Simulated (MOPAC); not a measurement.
Job for MOPAC: PM7 on C3H4 (SMILES C=C=C).

```
PM7 1SCF PRECISE CHARGE=0 THREADS=1
C3H4

C      1.43536403 1    -0.04551072 1     3.65489540 1
C      0.14532158 1     0.03172258 1     3.51161052 1
C     -1.14357825 1     0.10888064 1     3.36228934 1
H      1.93383818 1    -1.00218538 1     3.76114452 1
H      2.05390478 1     0.84445863 1     3.67356263 1
H     -1.59495716 1     0.09190936 1     2.37717264 1
H     -1.80555804 1     0.19265287 1     4.21639736 1
```

It printed:

```
*******************************************************************************
 **                                                                           **
 **                              MOPAC v23.2.5                                **
 **                                                                           **
 *******************************************************************************
 ** MOPAC's Digital Object Identifier: https://doi.org/10.5281/zenodo.6511958 **
 **                                                                           **
 ** Please cite the open-source release paper for use of this MOPAC version:  **
 ** J. E. Moussa and J. J. P. Stewart (2026)                                  **
 ** MOPAC: An open-source semiempirical molecular orbital program             **
 ** J. Open Source Softw., 11(119), 8025, https://doi.org/10.21105/joss.08025 **
 *******************************************************************************

                              PM7 CALCULATION RESULTS

 *******************************************************************************
 *  PM7        - The PM7 Hamiltonian to be used
 *
 *
 *
 *                 CHARGE ON SYSTEM = 0
 *
 *
 *
 *  PRECISE    - TIGHTER CRITERIA TO BE USED
 *  1SCF       - DO 1 SCF AND THEN STOP
 *  THREADS=1  - MULTI-THREADING NOT USED
 *  T=         - A TIME OF 172800.0 SECONDS REQUESTED
 *  DUMP=N     - RESTART FILE WRITTEN EVERY 7200.0 SECONDS REQUESTED
 *******************************************************************************
PM7 1SCF PRECISE CHARGE=0 THREADS=1
 C3H4

   ATOM   CHEMICAL          X               Y               Z
  NUMBER   SYMBOL      (ANGSTROMS)     (ANGSTROMS)     (ANGSTROMS)

     1       C          1.43536403  *  -0.04551072  *   3.65489540  *
     2       C          0.14532158  *   0.03172258  *   3.51161052  *
     3       C         -1.14357825  *   0.10888064  *   3.36228934  *
     4       H          1.93383818  *  -1.00218538  *   3.76114452  *
     5       H          2.05390478  *   0.84445863  *   3.67356263  *
     6       H         -1.59495716  *   0.09190936  *   2.37717264  *
     7       H         -1.80555804  *   0.19265287  *   4.21639736  *



          CARTESIAN COORDINATES

    NO.       ATOM           X           Y           Z

     1         C          1.4354     -0.0455      3.6549
     2         C          0.1453      0.0317      3.5116
     3         C         -1.1436      0.1089      3.3623
     4         H          1.9338     -1.0022      3.7611
     5         H          2.0539      0.8445      3.6736
     6         H         -1.5950      0.0919      2.3772
     7         H         -1.8056      0.1927      4.2164

 General Reference for PM7:
 "Optimization of Parameters for Semiempirical Methods VI: More Modifications to the
 NDDO Approximations and Re-optimization of Parameters", J. J. P. Stewart, J. Mol. Mod., 1:32, 19 (2013)
 https://link.springer.com/article/10.1007/s00894-012-1667-x

           Empirical Formula: C3 H4  =     7 atoms



      MOLECULAR POINT GROUP   :   D2d


      RHF CALCULATION, NO. OF DOUBLY OCCUPIED LEVELS = 8


 -------------------------------------------------------------------------------
 PM7 1SCF PRECISE CHARGE=0 THREADS=1
 C3H4



     1SCF WAS SPECIFIED, SO BFGS WAS NOT USED
     SCF FIELD WAS ACHIEVED


                              PM7 CALCULATION
                                                       MOPAC v23.2.5 Linux




          FINAL HEAT OF FORMATION =         42.11678 KCAL/MOL =     176.21663 KJ/MOL


          COSMO AREA              =         87.01 SQUARE ANGSTROMS
          COSMO VOLUME            =         68.23 CUBIC ANGSTROMS

          IONIZATION POTENTIAL    =         10.423369 EV
          HOMO LUMO ENERGIES (EV) =        -10.423  0.964
          NO. OF FILLED LEVELS    =          8
          MOLECULAR WEIGHT        =         40.0646         POINT GROUP:  D2d

          MOLECULAR DIMENSIONS (Angstroms)

            Atom       Atom       Distance
            H     7    H     4     3.95196
            H     5    H     6     2.47002
            H     7    H     5     1.31054


          SCF CALCULATIONS        =          1





   ATOM   CHEMICAL          X               Y               Z
  NUMBER   SYMBOL      (ANGSTROMS)     (ANGSTROMS)     (ANGSTROMS)

     1       C          1.43536403  *  -0.04551072  *   3.65489540  *
     2       C          0.14532158  *   0.03172258  *   3.51161052  *
     3       C         -1.14357825  *   0.10888064  *   3.36228934  *
     4       H          1.93383818  *  -1.00218538  *   3.76114452  *
     5       H          2.05390478  *   0.84445863  *   3.67356263  *
     6       H         -1.59495716  *   0.09190936  *   2.37717264  *
     7       H         -1.80555804  *   0.19265287  *   4.21639736  *

                             CARTESIAN COORDINATES

   1    C        1.435364030    -0.045510720     3.654895400
   2    C        0.145321580     0.031722580     3.511610520
   3    C       -1.143578250     0.108880640     3.362289340
   4    H        1.933838180    -1.002185380     3.761144520
   5    H        2.053904780     0.844458630     3.673562630
   6    H       -1.594957160     0.091909360     2.377172640
   7    H       -1.805558040     0.192652870     4.216397360


           Empirical Formula: C3 H4  =     7 atoms



      MOLECULAR POINT GROUP   :   D2d


                  EIGENVALUES
 -27.57116 -24.59620 -17.96762 -15.37175 -15.36323 -14.81250 -10.42616 -10.42337
   0.96369   0.96482   5.24964   5.52275   5.93364   5.93670   6.16298   6.78610


              NET ATOMIC CHARGES AND DIPOLE CONTRIBUTIONS

  ATOM NO.   TYPE          CHARGE      No. of ELECS.   s-Pop       p-Pop
    1          C          -0.394216        4.3942     1.07800     3.31621
    2          C           0.085673        3.9143     1.11620     2.79813
    3          C          -0.394081        4.3941     1.07799     3.31609
    4          H           0.175627        0.8244     0.82437
    5          H           0.175623        0.8244     0.82438
    6          H           0.175663        0.8243     0.82434
    7          H           0.175712        0.8243     0.82429
 DIPOLE           X         Y         Z       TOTAL
 POINT-CHG.     0.001     0.000    -0.004     0.004
 HYBRID         0.001     0.000     0.001     0.001
 SUM            0.002     0.000    -0.003     0.003


          ATOMIC ORBITAL ELECTRON POPULATIONS

     Atom    s        px        py        pz
    1  C   1.07800   1.03331   1.14942   1.13348
    2  C   1.11620   0.97546   0.91105   0.91162
    3  C   1.07799   1.03403   1.13411   1.14794
    4  H   0.82437
    5  H   0.82438
    6  H   0.82434
    7  H   0.82429

 **********************
 *                    *
 * JOB ENDED NORMALLY *
 *                    *
 **********************




 == MOPAC DONE ==
```

The run finished.

Cost: around 0.03 core-seconds (rough).
